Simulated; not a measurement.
## Structure relaxation of CuO2

Level of theory: DFT r2SCAN, scalar-relativistic, plane waves, PAW. Cutoff 500 eV, Γ-centred k mesh, Gaussian smearing, collinear spin, first started from parallel moments.

A relaxed cell is given with its space group left out.

```yaml
crystal:
  lattice:
    - [0.00000, 4.04420, 4.04420]
    - [4.04420, 0.00000, 4.04420]
    - [4.04420, 4.04420, 0.00000]
  atoms:
    - { symbol: Cu, position: [0.62500, 0.62500, 0.62500] }
    - { symbol: Cu, position: [0.62500, 0.62500, 0.12500] }
    - { symbol: Cu, position: [0.62500, 0.12500, 0.62500] }
    - { symbol: Cu, position: [0.12500, 0.62500, 0.62500] }
    - { symbol: O, position: [0.41883, 0.86039, 0.86039] }
    - { symbol: O, position: [0.86039, 0.86039, 0.86039] }
    - { symbol: O, position: [0.83117, 0.38961, 0.38961] }
    - { symbol: O, position: [0.38961, 0.38961, 0.83117] }
    - { symbol: O, position: [0.38961, 0.38961, 0.38961] }
    - { symbol: O, position: [0.38961, 0.83117, 0.38961] }
    - { symbol: O, position: [0.86039, 0.86039, 0.41883] }
    - { symbol: O, position: [0.86039, 0.41883, 0.86039] }
```

Energies over the elements count from the elements' standard structures at the same level (O₂ as a molecule), with no empirical corrections.

Task: What space group does it have?

Result: Fd-3m (No. 227). Conventional cell: a = 8.088 Å. Around Cu lie 6 O at 1.91 Å; around O lie 3 Cu at 1.91 Å.

Task: What is its formation energy per atom?

Result: -0.13 eV/atom.

Task: Is it a metal?

Result: Yes, bands cross the Fermi level on the 8×8×8 mesh.

Task: What net moment does it keep?

Result: 0.33 μB per atom, with site moments up to 0.44 μB.

The final run used a 8×8×8 mesh on its 12-atom cell and 0.10 eV smearing. The k mesh leaves about 4 meV/atom of noise in metals. The magnetic state reached may not be the lowest.

Cost: 3 runs of about 20 core-minutes in all, on Arm Neoverse N1 (shared hosts).